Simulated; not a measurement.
Property card for Rh

Rh:
```xyz
1
Lattice="0.0000 1.8967 1.8967 1.8967 0.0000 1.8967 1.8967 1.8967 0.0000" Properties=species:S:1:pos:R:3 pbc="T T T"
Rh     0.0000     0.0000     0.0000
```

Space group Fm-3m (No. 225), fcc (Cu type); conventional cell a = b = c = 3.793 Å, α = β = γ = 90.00°.

Method: plane-wave PAW PBE+D3(BJ). Geometry: relaxed at this level of theory. Other levels are named where they apply.

### Cell and energy

```
Quantity              Result
---------------  -----------
Volume per atom     13.65 Å³
Density          12.52 g/cm³
```

### Electronic structure

```
Quantity                                                                    Value
------------------------------------  -------------------------------------------
Electronic character                                            metallic (no gap)
Density of states at the Fermi level  1.3 states/eV per atom (mean over ±0.08 eV)
```

### Mechanics

```
Item                                                                          Result
--------------------------------------------  --------------------------------------
Bulk modulus (Birch–Murnaghan fit)                                           281 GPa
Pressure derivative B′                                                           5.1
Elastic constants (relaxed ions, GPa)                C11 = 448, C12 = 198, C44 = 205
Mechanical stability                          stable (all eigenvalues of C positive)
Hill bulk and shear moduli                                           281 and 168 GPa
Young's modulus                                                              420 GPa
Poisson's ratio                                                                 0.25
Debye temperature from the elastic constants                                   507 K
```

Measured values beside these (the calculation is for a static lattice, so differences also hold thermal and zero-point effects unless the basis says static lattice):

| quantity | measured | PBE+D3(BJ) | basis and source |
|---|---|---|---|
| a (Å) | 3.794 | 3.793 | static lattice; 0 K; static lattice: zero-point anharmonic expansion removed; as given in Daniel Mejia-Rodriguez, S. B. Trickey, Physical review. B. (2018), arXiv:1807.09216 |
| B₀ (GPa) | 271 | 281 | static lattice; 0 K; corrected for temperature and zero-point phonon effects; as given in H. Levämäki, M. P. J. Punkkinen, K. Kokko et al., Physical Review B (2014), arXiv:1402.3671 |
| C11 (GPa) | 413 | 448 | temperature not stated; as given in Michael J. Mehl, Dimitrios A. Papaconstantopoulos, Physical review. B, Condensed matter (1996), arXiv:mtrl-th/9602003 |
| C12 (GPa) | 194 | 198 | temperature not stated; as given in Michael J. Mehl, Dimitrios A. Papaconstantopoulos, Physical review. B, Condensed matter (1996), arXiv:mtrl-th/9602003 |
| C44 (GPa) | 184 | 205 | temperature not stated; as given in Michael J. Mehl, Dimitrios A. Papaconstantopoulos, Physical review. B, Condensed matter (1996), arXiv:mtrl-th/9602003 |

The PBE+D3(BJ) relaxation kept the symmetry of its start. The run is not spin-polarised. The pairwise dispersion correction was not fitted to metals. As this level gives no gap, shear constants depend on the k-mesh and smearing (Fermi–Dirac, 0.1 eV here). On the denser mesh and wider smearing of the elastic run this cell carries a stress of 0.4 GPa. Scalar-relativistic: spin–orbit coupling is off unless named, which matters more the heavier the elements.

Potentials: the later of the program's two PAW sets.
